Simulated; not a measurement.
# C8H8: one molecule under many settings, part 2 of 2

Gaussian basis; the settings change from run to run.

## Step 9: PBE/6-31++G**

This run has unrestricted orbitals, atoms shaken by 0.08 Å, D3(BJ) dispersion.

The input, in.yaml:

```yaml
crystal:
  periodic: [false, false, false]
  atoms:
    - {symbol: C, position_ang: [0.372154, 1.909589, 0.794286]}
    - {symbol: C, position_ang: [-0.192123, 2.060813, -0.637300]}
    - {symbol: C, position_ang: [-0.370953, 0.981981, -1.386584]}
    - {symbol: C, position_ang: [-0.243331, -0.323500, -0.626843]}
    - {symbol: C, position_ang: [0.329083, -0.337478, 0.584363]}
    - {symbol: C, position_ang: [0.561417, 0.710260, 1.479847]}
    - {symbol: C, position_ang: [0.239006, -1.988536, 0.573554]}
    - {symbol: C, position_ang: [-0.455469, -1.891582, -0.718789]}
    - {symbol: H, position_ang: [0.613869, 2.768495, 1.344600]}
    - {symbol: H, position_ang: [-0.209663, 3.114813, -0.874610]}
    - {symbol: H, position_ang: [-0.873712, 1.083879, -2.269265]}
    - {symbol: H, position_ang: [0.893213, 0.645900, 2.396014]}
    - {symbol: H, position_ang: [-0.638838, -2.330320, 1.326993]}
    - {symbol: H, position_ang: [1.187796, -2.301191, 0.658190]}
    - {symbol: H, position_ang: [0.278781, -2.101910, -1.658293]}
    - {symbol: H, position_ang: [-1.390941, -2.257058, -0.978162]}
basis:
  gaussian: {orbitals: "6-31++G**"}
magnetization: {spin_polarized: true, initial_magnetization: 0}
hamiltonian: {xc: {name: PBE}, dispersion: d3bj}
output: {forces: true}
```

Command:

```bash
dft run in.yaml --threads 2 --pin off --events-out ev --progress --plain --max-ram 20480MiB --backend cpu
```

What it wrote, shortened:

```text
Functional definition: PBE
  name "PBE"
  cite "Perdew, Burke & Ernzerhof, Phys. Rev. Lett. 77, 3865 (1996) doi:10.1103/PhysRevLett.77.3865"
  parent pbe
[...]
2016 factors; their error is unknown
[...]
mean field -8411.99407511 eV, -309.1350804060 hartree, gradient 1.4e-5 eV, S^2 0.000000; 0 other end points of the search recorded, 0 dependent functions left out
[...]
reference -8411.99417779 eV, -309.1350841794 hartree; 28, 28 occupied and 172, 172 virtual orbitals, 2016 factors
Total energy: -8412.42288898 eV, -309.1508390248 hartree
Atom 0 at     0.372154     1.909589     0.794286 Å, force    -1.288395    -0.479943    -2.002631 eV/Å
Atom 1 at    -0.192123     2.060813    -0.637300 Å, force     3.047750     1.703087     5.560966 eV/Å
Atom 2 at    -0.370953     0.981981    -1.386584 Å, force    -0.547031    -4.386795     2.421580 eV/Å
[...]
Atom 6 at     0.239006    -1.988536     0.573554 Å, force    -5.565039     3.082489     3.792167 eV/Å
Atom 7 at    -0.455469    -1.891582    -0.718789 Å, force     4.573379     3.159991    -5.160451 eV/Å
Atom 8 at     0.613869     2.768495     1.344600 Å, force     0.133346     1.868992     0.614873 eV/Å
Atom 9 at    -0.209663     3.114813    -0.874610 Å, force    -0.390184     0.274254    -0.824932 eV/Å
Atom 10 at    -0.873712     1.083879    -2.269265 Å, force    -1.150327    -0.114508    -2.979149 eV/Å
Atom 11 at     0.893213     0.645900     2.396014 Å, force     1.893509    -0.420398     5.166965 eV/Å
Atom 12 at    -0.638838    -2.330320     1.326993 Å, force     2.546902     0.226154    -0.733976 eV/Å
Atom 13 at     1.187796    -2.301191     0.658190 Å, force     3.481863    -2.368317     0.427065 eV/Å
Atom 14 at     0.278781    -2.101910    -1.658293 Å, force    -1.481017    -0.427102     1.663365 eV/Å
Atom 15 at    -1.390941    -2.257058    -0.978162 Å, force    -2.164777    -0.950356    -0.013503 eV/Å
Dipole moment:    -0.026866    -0.049680     0.020161 e Å
```

It took 8 s on 2 threads of AMD EPYC 7R13, shared host; peak memory 0.39 GiB.

Largest force 7.585 eV/Å, dipole 0.29 D, ⟨S²⟩ 0.000.

## Step 10: r2SCAN/ANO-RCC-VTZP

Options: unrestricted orbitals, a grid of angular degree 11.

The input, in.yaml:

```yaml
crystal:
  periodic: [false, false, false]
  atoms:
    - {symbol: C, position_ang: [0.364811, 1.967521, 0.769387]}
    - {symbol: C, position_ang: [-0.132958, 2.072199, -0.527696]}
    - {symbol: C, position_ang: [-0.464613, 0.945710, -1.280662]}
    - {symbol: C, position_ang: [-0.267905, -0.270947, -0.661918]}
    - {symbol: C, position_ang: [0.227902, -0.375218, 0.629875]}
    - {symbol: C, position_ang: [0.559221, 0.730595, 1.384332]}
    - {symbol: C, position_ang: [0.171824, -1.885845, 0.626404]}
    - {symbol: C, position_ang: [-0.386747, -1.768042, -0.834144]}
    - {symbol: H, position_ang: [0.606528, 2.875268, 1.311218]}
    - {symbol: H, position_ang: [-0.264499, 3.058469, -0.958953]}
    - {symbol: H, position_ang: [-0.851140, 1.043970, -2.289135]}
    - {symbol: H, position_ang: [0.947873, 0.666023, 2.394707]}
    - {symbol: H, position_ang: [-0.520366, -2.332885, 1.343619]}
    - {symbol: H, position_ang: [1.135216, -2.394490, 0.706652]}
    - {symbol: H, position_ang: [0.253959, -2.205855, -1.603031]}
    - {symbol: H, position_ang: [-1.401906, -2.149174, -0.966355]}
basis:
  gaussian: {orbitals: ANO-RCC-VTZP, final_grid: {core_spheres: 5, valence_spheres: 4, degree: 11}}
magnetization: {spin_polarized: true, initial_magnetization: 0}
hamiltonian: {xc: {name: r2SCAN}}
output: {forces: true}
```

Command:

```bash
dft run in.yaml --threads 2 --pin off --events-out ev --progress --plain --max-ram 20480MiB --backend cuda --devices 0, --max-vram 18GiB
```

What it wrote, shortened:

```text
Functional definition: r2SCAN
  name "r2SCAN"
  cite "Furness, Kaplan, Ning, Perdew & Sun, J. Phys. Chem. Lett. 11, 8208 (2020) doi:10.1021/acs.jpclett.0c02405"
  cite "Furness, Kaplan, Ning, Perdew & Sun, J. Phys. Chem. Lett. 11, 9248 (2020) doi:10.1021/acs.jpclett.0c03077"
  parent r2scan
[...]
2128 factors; their error is unknown
[...]
mean field -8426.97118767 eV, -309.6854791405 hartree, gradient 2.9e-5 eV, S^2 0.000000; 0 other end points of the search recorded, 0 dependent functions left out
[...]
reference -8426.97120784 eV, -309.6854798819 hartree; 28, 28 occupied and 324, 324 virtual orbitals, 2128 factors
Total energy: -8426.97120784 eV, -309.6854798819 hartree
Relativity: scalar
Atom 0 at     0.364811     1.967521     0.769387 Å, force    -0.042123     0.126640    -0.132337 eV/Å
[...]
Atom 6 at     0.171824    -1.885845     0.626404 Å, force     0.019279    -0.104992     0.063780 eV/Å
Atom 7 at    -0.386747    -1.768042    -0.834144 Å, force    -0.030499    -0.094597    -0.075199 eV/Å
Atom 8 at     0.606528     2.875268     1.311218 Å, force     0.001770    -0.031163     0.005882 eV/Å
Atom 9 at    -0.264499     3.058469    -0.958953 Å, force    -0.005792    -0.029908    -0.009317 eV/Å
Atom 10 at    -0.851140     1.043970    -2.289135 Å, force    -0.007208    -0.003206    -0.017796 eV/Å
Atom 11 at     0.947873     0.666023     2.394707 Å, force     0.006083    -0.006426     0.017445 eV/Å
Atom 12 at    -0.520366    -2.332885     1.343619 Å, force     0.037621    -0.027942     0.007806 eV/Å
Atom 13 at     1.135216    -2.394490     0.706652 Å, force    -0.022316    -0.025217     0.031467 eV/Å
Atom 14 at     0.253959    -2.205855    -1.603031 Å, force    -0.040535    -0.022269    -0.010796 eV/Å
Atom 15 at    -1.401906    -2.149174    -0.966355 Å, force     0.019544    -0.023714    -0.034278 eV/Å
Dipole moment:    -0.006081    -0.105008    -0.006151 e Å
```

It took 7.5 s on 1 × H100 (card shared with other runs) with 2 threads of AMD EPYC 7R13, shared host; peak host memory 1.1 GiB.

Largest force 0.247 eV/Å, dipole 0.51 D, ⟨S²⟩ 0.000.

## Step 11: All runs side by side

| level | charge | multiplicity | geometry | functions | energy (eV) | time |
| --- | --- | --- | --- | --- | --- | --- |
| PBE0-DH/def2-SVP | 0 | 1 | shaken | 152 | -8373.553 | 13 s |
| wB97X-V/aug-cc-pVTZ | 1 | 2 | relaxed | 552 | -8417.200 | 69 s |
| r2SCAN/6-31++G** | 0 | 1 | relaxed | 200 | -8420.752 | 6 s |
| SPW92/ANO-RCC-VTZP | 0 | 1 | relaxed | 352 | -8353.964 | 6.5 s |
| BLYP/def2-TZVPD | 0 | 1 | shaken | 368 | -8404.100 | 3.3 s |
| CAM-B3LYP/aug-cc-pVTZ | 1 | 2 | relaxed | 552 | -8415.001 | 10 s |
| B97/cc-pVTZ | 1 | 2 | relaxed | 352 | -8416.782 | 6.5 s |
| PBE/6-31++G** | 0 | 1 | shaken | 200 | -8412.423 | 8 s |
| r2SCAN/ANO-RCC-VTZP | 0 | 1 | relaxed | 352 | -8426.971 | 7.5 s |

## Step 12: Summary of results

What follows sums up all 2 parts.

| quantity | value |
| --- | --- |
| runs | 9 |
| quickest | BLYP/def2-TZVPD, 3.3 s |
| slowest | wB97X-V/aug-cc-pVTZ, 69 s |
| spread of total energies, same state and geometry | 73.0 eV |
| dipole, same state and geometry | 0.51 to 0.59 D |

**Reading.** wB97X-V/aug-cc-pVTZ took 21 times as long as BLYP/def2-TZVPD. The jobs differ in tasks and options as well as level. Total energies at one charge and spin differ by 73 eV between levels, so only differences within one level mean anything. At the PBE0-D4/def2-TZVP geometry and in the same state, runs without warnings or point charges leave forces up to 0.57 eV/Å (SPW92/ANO-RCC-VTZP), against 110.7 eV/Å where the atoms were moved.
